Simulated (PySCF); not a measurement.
# Nitric acid (HNO₃): spin-spin couplings and electronic excitations at several levels of theory

Aim: compute the spin-spin couplings and electronic excitations of Nitric acid (HNO₃) (`O=[N+]([O-])O`) at several levels, and see how far they spread and what each costs.

Programs: PySCF 2.14.0, with density-fitted response routines of our own. Each step states its level of theory. These are calculated values for one molecule in the gas phase, unless marked as measured. Atoms are numbered from 0 throughout.

**The experiment to reproduce.**

From NIST CCCBDB Release 22 (SRD 101), experimental dipoles, for the gas: dipole moment 2.17 D.

The runs below are set against these values where they give the same quantity.

## (1) The molecule as given

5 atoms, charge 0, multiplicity 1; geometry from: GFN2-xTB. The atoms were then displaced at random by about 0.01 Å, so the start is not that level's minimum.

Bonds of the start (Å): O0–N1 1.17, N1–O2 1.18, N1–O3 1.42, O3–H4 0.94.

## (2) Relaxing the molecule at PBE0-D3(BJ)/def2-SVP

The job: settings as JSON, then the geometry in Å.

```
{"job": {"xc": "PBE0", "basis": "def2-SVP", "d3": "d3bj", "grid": 1, "shake": 0.01, "kind": "geom"}, "charge": 0, "multiplicity": 1}
O     -0.371390     0.911030    -0.795390
N     -0.450030    -0.043960    -0.131090
O     -1.359110    -0.773610     0.071960
O      0.772350    -0.378050     0.514100
H      1.441750     0.250610     0.302530
```

Launch:

```sh
> OMP_NUM_THREADS=1 python probes_run.py task.json out
```

The driver reads the jobs from task.json and runs them one after another.

Standard output:

```text
step   0  E = -280.38281543  max force = 0.045143
step   1  E = -280.38616873  max force = 0.017781
step   2  E = -280.38614865  max force = 0.031018
step   3  E = -280.38798716  max force = 0.011314
step   4  E = -280.38760091  max force = 0.015349
step   5  E = -280.38867105  max force = 0.002165
step   6  E = -280.38871091  max force = 0.001070
step   7  E = -280.38871233  max force = 0.000346
step   8  E = -280.38871276  max force = 0.000265
optimisation converged
```

It took 7.5 s on 1 thread of Arm Neoverse V2, shared host; peak memory 0.28 GiB.

Relaxation path: (the energy doesn't fall at every step)

| step | energy from step 0 (eV) | largest force component (eV/Å) |
| --- | --- | --- |
| 0 | 0.0000 | 2.3213 |
| 1 | -0.0912 | 0.9143 |
| 2 | -0.0907 | 1.5950 |
| 3 | -0.1407 | 0.5818 |
| 4 | -0.1302 | 0.7893 |
| 5 | -0.1593 | 0.1113 |
| 6 | -0.1604 | 0.0550 |
| 7 | -0.1605 | 0.0178 |
| 8 | -0.1605 | 0.0136 |

Distances of close pairs at the start and the end, largest changes first:

| bond | before (Å) | after (Å) | change (Å) |
| --- | --- | --- | --- |
| N1–O3 | 1.422 | 1.377 | -0.045 |
| O0–N1 | 1.166 | 1.200 | +0.034 |
| O3–H4 | 0.942 | 0.972 | +0.030 |
| N1–O2 | 1.183 | 1.186 | +0.003 |

The final coordinates are the input of the step that follows.

| at the end point | value |
| --- | --- |
| point group (found at 0.08 Å tolerance) | Cs |
| rotational constants (GHz, main isotopes) | 13.311, 12.474, 6.439 |
| dipole moment (D) | 2.47 |

## (3) Spin-spin couplings: B3LYP/def2-TZVP

The job: settings as JSON, then the geometry in Å.

```
{"job": {"kind": "j", "xc": "B3LYP", "basis": "def2-TZVP"}, "charge": 0, "multiplicity": 1}
O      0.005063     0.754955    -1.033541
N     -0.097889    -0.236582    -0.365050
O     -0.380909    -1.344342    -0.681655
O      0.147807    -0.076995     0.980722
H      0.357793     0.868388     1.064662
```

Level: B3LYP/def2-TZVP indirect spin-spin coupling, non-relativistic, gas phase.

Standard output:

```text
coarse grid: 4944 points
cycle   1  E = -280.7054736270  dE =  1.180e+00  |g| = 1.354e+00  |ddm| = 1.992e+00
cycle   2  E = -279.9550014457  dE =  7.505e-01  |g| = 2.621e+00  |ddm| = 1.670e+00
cycle   3  E = -281.0019917500  dE = -1.047e+00  |g| = 2.513e-01  |ddm| = 1.108e+00
cycle   4  E = -281.0019741179  dE =  1.763e-05  |g| = 2.467e-01  |ddm| = 2.414e-01
cycle   5  E = -281.0121423500  dE = -1.017e-02  |g| = 6.314e-02  |ddm| = 1.459e-01
cycle   6  E = -281.0127993407  dE = -6.570e-04  |g| = 2.002e-02  |ddm| = 4.065e-02
cycle   7  E = -281.0128692690  dE = -6.993e-05  |g| = 3.231e-03  |ddm| = 1.159e-02
cycle   8  E = -281.0128711370  dE = -1.868e-06  |g| = 3.833e-04  |ddm| = 2.098e-03
final grid: 49992 points
cycle   9  E = -281.0136746006  dE = -1.626e-05  |g| = 5.227e-03  |ddm| = 1.925e-02
cycle  10  E = -281.0136609607  dE =  1.364e-05  |g| = 1.046e-02  |ddm| = 6.640e-03
cycle  11  E = -281.0136788181  dE = -1.786e-05  |g| = 4.981e-04  |ddm| = 4.825e-03
cycle  12  E = -281.0136788381  dE = -2.004e-08  |g| = 4.028e-04  |ddm| = 4.342e-04
cycle  13  E = -281.0136788649  dE = -2.681e-08  |g| = 5.878e-05  |ddm| = 1.851e-04
cycle  14  E = -281.0136788649  dE = -3.615e-11  |g| = 5.674e-05  |ddm| = 5.916e-05
cycle  15  E = -281.0136788655  dE = -5.938e-10  |g| = 4.879e-06  |ddm| = 3.105e-05
converged SCF energy = -281.0136788655

Indirect spin-spin couplings (Hz)
  i      j    bonds     total        FC       PSO       DSO        SD
  0 O    1 N    1    -51.004   -43.249    -7.860     0.066     0.038
  0 O    2 O    2     -4.929    -1.533    -9.630    -0.067     6.301
  0 O    3 O    2    -11.877    -3.372    -8.982    -0.038     0.515
  0 O    4 H    3      3.216     0.604     2.057    -0.077     0.631
  1 N    2 O    1    -47.999   -41.158    -7.579     0.064     0.674
  1 N    3 O    1    -35.630   -33.561    -2.615     0.077     0.469
  1 N    4 H    2      1.520     0.724     0.598     0.046     0.152
  2 O    3 O    2     -2.209     4.353    -7.102    -0.030     0.570
  2 O    4 H    3      0.341    -2.313     1.598     0.622     0.434
  3 O    4 H    1    -57.900   -51.236    -6.644    -0.380     0.360
```

It took 5 s on 1 thread of Arm Neoverse V2, shared host; peak memory 0.47 GiB.

The basis is not made for couplings: without tight functions at the nuclei these values are rough.

A choice of the couplings up to four bonds, sorted by the number of bonds, with means over like pairs; isotopes 1H, 15N, 17O:

| pair | bonds | J (Hz) | Fermi contact (Hz) |
| --- | --- | --- | --- |
| O3–H4 | 1 | -57.9 | -51.2 |
| O0–N1 | 1 | -49.5 | -42.2 |
| N1–O3 | 1 | -35.6 | -33.6 |
| O0–O3 | 2 | -7.0 | 0.5 |
| O0–O2 | 2 | -4.9 | -1.5 |
| N1–H4 | 2 | 1.5 | 0.7 |
| O0–H4 | 3 | 1.8 | -0.9 |

Quadrupole couplings from the field gradients of the same density:

| atom | isotope | eQq/h (MHz) | η |
| --- | --- | --- | --- |
| O3 | 17O | -13.2 | 0.72 |
| O2 | 17O | 13.2 | 0.66 |
| O0 | 17O | 12.6 | 0.83 |
| N1 | 14N | -1.246 | 0.87 |

## (4) J couplings: B3LYP/cc-pVTZ

The job: settings as JSON, then the geometry in Å.

```
{"job": {"kind": "j", "xc": "B3LYP", "basis": "cc-pVTZ"}, "charge": 0, "multiplicity": 1}
O      0.005063     0.754955    -1.033541
N     -0.097889    -0.236582    -0.365050
O     -0.380909    -1.344342    -0.681655
O      0.147807    -0.076995     0.980722
H      0.357793     0.868388     1.064662
```

With the program's defaults for keys left out, this is: B3LYP/cc-pVTZ indirect spin-spin coupling, non-relativistic, gas phase.

Standard output:

```text
coarse grid: 4944 points
cycle   1  E = -280.7028560883  dE =  1.176e+00  |g| = 1.363e+00  |ddm| = 4.429e+00
cycle   2  E = -279.9542809297  dE =  7.486e-01  |g| = 2.638e+00  |ddm| = 3.923e+00
cycle   3  E = -281.0010067693  dE = -1.047e+00  |g| = 2.527e-01  |ddm| = 2.692e+00
cycle   4  E = -281.0010593221  dE = -5.255e-05  |g| = 2.464e-01  |ddm| = 5.023e-01
cycle   5  E = -281.0110808706  dE = -1.002e-02  |g| = 6.320e-02  |ddm| = 2.836e-01
cycle   6  E = -281.0117294465  dE = -6.486e-04  |g| = 2.056e-02  |ddm| = 7.971e-02
cycle   7  E = -281.0118024269  dE = -7.298e-05  |g| = 3.145e-03  |ddm| = 2.426e-02
cycle   8  E = -281.0118041771  dE = -1.750e-06  |g| = 3.526e-04  |ddm| = 3.613e-03
final grid: 49992 points
cycle   9  E = -280.9999216199  dE = -1.956e-05  |g| = 5.194e-03  |ddm| = 3.469e-02
cycle  10  E = -280.9999076466  dE =  1.397e-05  |g| = 1.054e-02  |ddm| = 1.562e-02
cycle  11  E = -280.9999258716  dE = -1.822e-05  |g| = 3.666e-04  |ddm| = 1.068e-02
cycle  12  E = -280.9999258800  dE = -8.453e-09  |g| = 3.224e-04  |ddm| = 7.049e-04
cycle  13  E = -280.9999258974  dE = -1.732e-08  |g| = 3.931e-05  |ddm| = 3.392e-04
cycle  14  E = -280.9999258974  dE = -2.262e-11  |g| = 3.612e-05  |ddm| = 7.097e-05
cycle  15  E = -280.9999258976  dE = -2.223e-10  |g| = 1.053e-05  |ddm| = 4.494e-05
converged SCF energy = -280.9999258976

Indirect spin-spin couplings (Hz)
  i      j    bonds     total        FC       PSO       DSO        SD
  0 O    1 N    1    -39.830   -32.097    -7.841     0.067     0.041
  0 O    2 O    2     -5.150    -1.716    -9.545    -0.066     6.176
  0 O    3 O    2    -11.870    -3.468    -8.873    -0.037     0.509
  0 O    4 H    3      2.753     0.099     2.089    -0.077     0.642
  1 N    2 O    1    -35.789   -28.914    -7.583     0.065     0.643
  1 N    3 O    1    -32.052   -30.016    -2.561     0.077     0.448
  1 N    4 H    2      0.771    -0.039     0.610     0.049     0.150
  2 O    3 O    2     -5.701     0.806    -7.027    -0.030     0.550
  2 O    4 H    3      1.413    -1.243     1.603     0.622     0.430
  3 O    4 H    1    -47.049   -39.855    -7.005    -0.358     0.169
```

Wall time 5.1 s (1 thread of Arm Neoverse V2, shared host); peak memory 0.49 GiB.

This basis has no tight s functions, so the Fermi-contact terms are rough.

This run: J(O3,H4) -47.0 Hz, J(O0,N1) -37.8 Hz, J(N1,O3) -32.1 Hz (means over like pairs).

## (5) Indirect couplings: B3LYP/6-31G*

The job: settings as JSON, then the geometry in Å.

```
{"job": {"kind": "j", "xc": "B3LYP", "basis": "6-31G*"}, "charge": 0, "multiplicity": 1}
O      0.005063     0.754955    -1.033541
N     -0.097889    -0.236582    -0.365050
O     -0.380909    -1.344342    -0.681655
O      0.147807    -0.076995     0.980722
H      0.357793     0.868388     1.064662
```

Method: B3LYP/6-31G* indirect spin-spin coupling, non-relativistic, gas phase.

Standard output:

```text
coarse grid: 4944 points
cycle   1  E = -280.5845228887  dE =  1.204e+00  |g| = 1.344e+00  |ddm| = 2.587e+00
cycle   2  E = -279.8649487155  dE =  7.196e-01  |g| = 2.478e+00  |ddm| = 2.144e+00
cycle   3  E = -280.8960465063  dE = -1.031e+00  |g| = 2.482e-01  |ddm| = 1.488e+00
cycle   4  E = -280.8993478597  dE = -3.301e-03  |g| = 2.091e-01  |ddm| = 3.092e-01
cycle   5  E = -280.9070462517  dE = -7.698e-03  |g| = 6.297e-02  |ddm| = 1.737e-01
cycle   6  E = -280.9077523697  dE = -7.061e-04  |g| = 1.942e-02  |ddm| = 5.408e-02
cycle   7  E = -280.9078265138  dE = -7.414e-05  |g| = 2.264e-03  |ddm| = 1.533e-02
cycle   8  E = -280.9078274543  dE = -9.405e-07  |g| = 3.519e-04  |ddm| = 1.661e-03
final grid: 49992 points
cycle   9  E = -280.8717418856  dE = -5.112e-06  |g| = 4.665e-03  |ddm| = 8.586e-03
cycle  10  E = -280.8717300469  dE =  1.184e-05  |g| = 9.420e-03  |ddm| = 8.521e-03
cycle  11  E = -280.8717458182  dE = -1.577e-05  |g| = 3.779e-04  |ddm| = 5.938e-03
cycle  12  E = -280.8717458446  dE = -2.642e-08  |g| = 1.683e-04  |ddm| = 3.988e-04
cycle  13  E = -280.8717458491  dE = -4.538e-09  |g| = 6.621e-05  |ddm| = 1.373e-04
cycle  14  E = -280.8717458497  dE = -5.743e-10  |g| = 3.498e-05  |ddm| = 6.055e-05
cycle  15  E = -280.8717458499  dE = -2.223e-10  |g| = 9.113e-06  |ddm| = 2.969e-05
converged SCF energy = -280.8717458499

Indirect spin-spin couplings (Hz)
  i      j    bonds     total        FC       PSO       DSO        SD
  0 O    1 N    1    -29.841   -23.002    -6.947     0.075     0.033
  0 O    2 O    2     -1.355     1.955    -8.504    -0.061     5.255
  0 O    3 O    2     -8.011    -0.516    -7.871    -0.033     0.409
  0 O    4 H    3      3.567     1.161     1.938    -0.090     0.557
  1 N    2 O    1    -27.123   -20.977    -6.768     0.074     0.547
  1 N    3 O    1    -22.374   -20.599    -2.212     0.080     0.356
  1 N    4 H    2      0.941     0.176     0.586     0.038     0.140
  2 O    3 O    2     -0.829     4.985    -6.266    -0.027     0.479
  2 O    4 H    3      0.480    -2.055     1.496     0.606     0.433
  3 O    4 H    1    -64.915   -58.597    -6.205    -0.480     0.367
```

Wall time 2 s (1 thread of Arm Neoverse V2, shared host); peak memory 0.35 GiB.

This basis has no tight s functions, so the Fermi-contact terms are rough.

This run: J(O3,H4) -64.9 Hz, J(O0,N1) -28.5 Hz, J(N1,O3) -22.4 Hz (means over like pairs).

## (6) TDDFT and polarisability: HF/def2-SVPD

The job: settings as JSON, then the geometry in Å.

```
{"job": {"kind": "uv", "xc": "HF", "basis": "def2-SVPD", "ip": true}, "charge": 0, "multiplicity": 1}
O      0.005063     0.754955    -1.033541
N     -0.097889    -0.236582    -0.365050
O     -0.380909    -1.344342    -0.681655
O      0.147807    -0.076995     0.980722
H      0.357793     0.868388     1.064662
```

Level: TDDFT HF/def2-SVPD, vertical, gas phase, core orbitals frozen in the response.

Standard output:

```text
final grid: 49992 points
cycle   1  E = -278.9666074257  dE =  1.220e+00  |g| = 1.208e+00  |ddm| = 2.665e+00
cycle   2  E = -279.0767273887  dE = -1.101e-01  |g| = 1.007e+00  |ddm| = 1.656e+00
cycle   3  E = -279.2418796629  dE = -1.652e-01  |g| = 6.464e-02  |ddm| = 8.686e-01
cycle   4  E = -279.2434568013  dE = -1.577e-03  |g| = 3.034e-02  |ddm| = 1.057e-01
cycle   5  E = -279.2438096968  dE = -3.529e-04  |g| = 1.179e-02  |ddm| = 4.851e-02
cycle   6  E = -279.2438876187  dE = -7.792e-05  |g| = 4.843e-03  |ddm| = 2.161e-02
cycle   7  E = -279.2439027135  dE = -1.509e-05  |g| = 1.985e-03  |ddm| = 1.105e-02
cycle   8  E = -279.2439045920  dE = -1.878e-06  |g| = 9.239e-04  |ddm| = 3.768e-03
cycle   9  E = -279.2439049114  dE = -3.194e-07  |g| = 2.557e-04  |ddm| = 1.582e-03
cycle  10  E = -279.2439049489  dE = -3.753e-08  |g| = 8.856e-05  |ddm| = 5.865e-04
cycle  11  E = -279.2439049537  dE = -4.836e-09  |g| = 2.820e-05  |ddm| = 2.234e-04
cycle  12  E = -279.2439049543  dE = -5.867e-10  |g| = 1.329e-05  |ddm| = 7.088e-05
converged SCF energy = -279.2439049543

Static polarisability (au): isotropic 23.342, principal 14.962 24.196 30.867

Singlet excitations
state   eV       nm        f      main configurations
  1   5.7133    217.0   0.00001   H-1->L 0.82, H-2->L 0.08
  2   6.7290    184.3   0.00035   H-2->L 0.82, H-1->L 0.08
  3   7.6698    161.7   0.27163   H->L 0.92
  4  10.0579    123.3   0.05350   H-3->L 0.86
  5  10.6020    116.9   0.00105   H->L+1 0.65, H->L+3 0.15
  6  10.9630    113.1   0.00072   H-3->L+12 0.38, H-3->L+1 0.24, H-3->L+11 0.10
  7  11.1299    111.4   0.03077   H-1->L+1 0.64, H-2->L+1 0.09
  8  11.2597    110.1   0.00766   H-3->L+1 0.52, H-3->L+11 0.15, H-3->L+5 0.10
  9  11.3765    109.0   0.00026   H-4->L 0.65, H-5->L 0.24
 10  12.0243    103.1   0.06766   H-2->L+1 0.45, H-1->L+3 0.18, H-2->L+3 0.12

Triplet excitations (Tamm-Dancoff, eV): 3.8584 5.2949 6.3425 7.8805
Vertical ionisation energy (delta-SCF) = 10.7381 eV
```

It took 2 s on 1 thread of Arm Neoverse V2, shared host; peak memory 0.35 GiB.

Frontier orbitals and where they lie:

| orbital | eV | atoms |
| --- | --- | --- |
| HOMO−3 | -16.13 | O3 70 %, N1 10 %, O0 8 % |
| HOMO−2 | -15.28 | O2 46 %, O0 24 %, O3 19 % |
| HOMO−1 | -14.64 | O0 53 %, O2 33 %, O3 8 % |
| HOMO | -13.76 | O0 44 %, O2 41 %, N1 15 % |
| LUMO | 2.04 | N1 38 %, O2 28 %, O0 26 % |
| LUMO+1 | 2.22 | O3 49 %, H4 23 %, O0 14 % |
| LUMO+2 | 3.74 | O3 44 %, O0 35 %, O2 16 % |

With each of the 10 states as a Gaussian band of 0.4 eV half-width at 1/e, the curve within the window shown has maxima at 162 nm (ε 11,000), 124 nm (ε 2,200), 111 nm (ε 1,600), 104 nm (ε 2,700) L/(mol cm). Beyond the last state computed it falls off for lack of states. The curve at chosen wavelengths:

nm, ε (L/mol/cm) and a bar:
```
      101       1561 ####
      107       1440 ####
      112       1570 ####
      118        707 ##
      124       2163 ######
      129        731 ##
      135         25 
      140          2 
      146        126 
      152       2185 ######
      157       7503 #####################
      163      10862 ##############################
      169       5891 ################
      174       1932 #####
      180        291 #
      186         38 
      191         13 
      197          5 
      203          2 
      208          1 
      214          0 
      219          0 
      225          0 
      231          0 
      236          0 
      242          0
```

Further results of this job:

| property | computed | measured |
| --- | --- | --- |
| dipole moment (D) | 2.71 | 2.17 |
| polarisability (Å³) | 3.46 | – |
| HOMO–LUMO gap (eV) | 15.81 | – |
| −ε(HOMO) (eV) | 13.76 | – |

Measured: gas; NIST CCCBDB Release 22 (SRD 101), experimental dipoles.

## (7) Ultraviolet spectrum: LDA/def2-SVPD

The job: settings as JSON, then the geometry in Å.

```
{"job": {"kind": "uv", "xc": "LDA", "basis": "def2-SVPD", "ip": true}, "charge": 0, "multiplicity": 1}
O      0.005063     0.754955    -1.033541
N     -0.097889    -0.236582    -0.365050
O     -0.380909    -1.344342    -0.681655
O      0.147807    -0.076995     0.980722
H      0.357793     0.868388     1.064662
```

With the program's defaults for keys left out, this is: TDDFT LDA/def2-SVPD, vertical, gas phase, core orbitals frozen in the response.

Standard output:

```text
coarse grid: 4944 points
cycle   1  E = -278.3563356018  dE =  1.131e+00  |g| = 1.298e+00  |ddm| = 2.731e+00
cycle   2  E = -277.1501373301  dE =  1.206e+00  |g| = 2.947e+00  |ddm| = 3.208e+00
cycle   3  E = -278.6101869064  dE = -1.460e+00  |g| = 4.880e-01  |ddm| = 2.409e+00
cycle   4  E = -278.6263748765  dE = -1.619e-02  |g| = 3.953e-01  |ddm| = 6.101e-01
cycle   5  E = -278.6522727200  dE = -2.590e-02  |g| = 1.642e-01  |ddm| = 3.440e-01
cycle   6  E = -278.6573634769  dE = -5.091e-03  |g| = 2.913e-02  |ddm| = 1.293e-01
cycle   7  E = -278.6575296933  dE = -1.662e-04  |g| = 6.783e-03  |ddm| = 2.615e-02
cycle   8  E = -278.6575398170  dE = -1.012e-05  |g| = 6.338e-04  |ddm| = 6.113e-03
cycle   9  E = -278.6575398877  dE = -7.067e-08  |g| = 1.216e-04  |ddm| = 8.112e-04
final grid: 49992 points
cycle  10  E = -278.7165844543  dE = -1.509e-05  |g| = 3.419e-03  |ddm| = 2.320e-02
cycle  11  E = -278.7165703162  dE =  1.414e-05  |g| = 9.281e-03  |ddm| = 8.339e-03
cycle  12  E = -278.7165861023  dE = -1.579e-05  |g| = 1.532e-03  |ddm| = 7.124e-03
cycle  13  E = -278.7165864061  dE = -3.038e-07  |g| = 9.297e-04  |ddm| = 1.582e-03
cycle  14  E = -278.7165865826  dE = -1.764e-07  |g| = 1.627e-04  |ddm| = 8.429e-04
cycle  15  E = -278.7165865877  dE = -5.159e-09  |g| = 3.722e-05  |ddm| = 1.340e-04
cycle  16  E = -278.7165865879  dE = -2.067e-10  |g| = 1.630e-05  |ddm| = 3.345e-05
converged SCF energy = -278.7165865879

Static polarisability (au): isotropic 26.057, principal 16.900 28.927 32.343

Singlet excitations
state   eV       nm        f      main configurations
  1   4.7245    262.4   0.00002   H->L 1.00
  2   5.8659    211.4   0.00011   H-2->L 1.00
  3   6.8791    180.2   0.04928   H-3->L 0.84
  4   7.1853    172.6   0.02854   H->L+1 0.75, H-1->L 0.15
  5   7.7607    159.8   0.09744   H-1->L 0.61, H->L+1 0.16, H->L+2 0.14
  6   8.2936    149.5   0.00105   H-1->L+1 1.00
  7   8.4668    146.4   0.06802   H->L+2 0.84, H-1->L 0.08
  8   8.6111    144.0   0.10384   H-2->L+1 0.89
  9   8.8396    140.3   0.00469   H-4->L 0.83, H-3->L+1 0.16
 10   8.9298    138.8   0.00807   H-3->L+1 0.82, H-4->L 0.16

Triplet excitations (Tamm-Dancoff, eV): 4.2560 4.8671 5.4676 5.7544
Vertical ionisation energy (delta-SCF) = 12.3399 eV
Vertical electron affinity (delta-SCF) = -0.4919 eV
```

It took 14 s on 1 thread of Arm Neoverse V2, shared host; peak memory 0.35 GiB.

Key values: HOMO -7.97 eV, LUMO -3.49 eV; lowest singlet 4.72 eV.

## (8) TDDFT and polarisability: PBE/def2-SVPD

The job: settings as JSON, then the geometry in Å.

```
{"job": {"kind": "uv", "xc": "PBE", "basis": "def2-SVPD", "ip": true}, "charge": 0, "multiplicity": 1}
O      0.005063     0.754955    -1.033541
N     -0.097889    -0.236582    -0.365050
O     -0.380909    -1.344342    -0.681655
O      0.147807    -0.076995     0.980722
H      0.357793     0.868388     1.064662
```

Method: TDDFT PBE/def2-SVPD, vertical, gas phase, core orbitals frozen in the response.

Standard output:

```text
coarse grid: 4944 points
cycle   1  E = -280.0739960698  dE =  1.137e+00  |g| = 1.302e+00  |ddm| = 2.713e+00
cycle   2  E = -278.8948979585  dE =  1.179e+00  |g| = 2.917e+00  |ddm| = 3.177e+00
cycle   3  E = -280.3325368989  dE = -1.438e+00  |g| = 4.660e-01  |ddm| = 2.401e+00
cycle   4  E = -280.3471221881  dE = -1.459e-02  |g| = 3.795e-01  |ddm| = 5.944e-01
cycle   5  E = -280.3708263017  dE = -2.370e-02  |g| = 1.625e-01  |ddm| = 3.391e-01
cycle   6  E = -280.3758774904  dE = -5.051e-03  |g| = 2.978e-02  |ddm| = 1.305e-01
cycle   7  E = -280.3760551593  dE = -1.777e-04  |g| = 6.202e-03  |ddm| = 2.663e-02
cycle   8  E = -280.3760637319  dE = -8.573e-06  |g| = 5.684e-04  |ddm| = 5.684e-03
final grid: 49992 points
cycle   9  E = -280.4438454724  dE =  1.457e-05  |g| = 1.771e-02  |ddm| = 4.951e-02
cycle  10  E = -280.4436184241  dE =  2.270e-04  |g| = 4.052e-02  |ddm| = 3.781e-02
cycle  11  E = -280.4438931652  dE = -2.747e-04  |g| = 4.446e-03  |ddm| = 2.837e-02
cycle  12  E = -280.4438968394  dE = -3.674e-06  |g| = 1.213e-03  |ddm| = 3.741e-03
cycle  13  E = -280.4438970767  dE = -2.373e-07  |g| = 4.945e-04  |ddm| = 1.109e-03
cycle  14  E = -280.4438971178  dE = -4.109e-08  |g| = 2.206e-04  |ddm| = 4.879e-04
cycle  15  E = -280.4438971279  dE = -1.010e-08  |g| = 2.118e-05  |ddm| = 1.825e-04
cycle  16  E = -280.4438971280  dE = -1.133e-10  |g| = 2.327e-06  |ddm| = 2.695e-05
converged SCF energy = -280.4438971280

Static polarisability (au): isotropic 26.134, principal 16.833 29.067 32.502

Singlet excitations
state   eV       nm        f      main configurations
  1   4.7630    260.3   0.00002   H->L 1.00
  2   5.8625    211.5   0.00011   H-2->L 1.00
  3   6.8678    180.5   0.03929   H-3->L 0.70, H->L+1 0.19
  4   7.0541    175.8   0.02616   H->L+1 0.68, H-3->L 0.20, H-1->L 0.08
  5   7.7032    161.0   0.11293   H-1->L 0.68, H->L+1 0.12, H->L+2 0.09
  6   8.0718    153.6   0.00099   H-1->L+1 1.00
  7   8.3929    147.7   0.09538   H-2->L+1 0.82, H->L+2 0.10
  8   8.4608    146.5   0.06142   H->L+2 0.81, H-2->L+1 0.09
  9   8.7191    142.2   0.01216   H-3->L+1 0.97
 10   8.9632    138.3   0.00009   H-4->L 0.97

Triplet excitations (Tamm-Dancoff, eV): 4.2277 4.7164 5.4037 5.7426
Vertical ionisation energy (delta-SCF) = 12.0469 eV
Vertical electron affinity (delta-SCF) = -0.6763 eV
```

Wall time 29 s (1 thread of Arm Neoverse V2, shared host); peak memory 0.38 GiB.

In short: HOMO -7.76 eV, LUMO -3.21 eV; lowest singlet 4.76 eV.

[end of part 1 of 2]
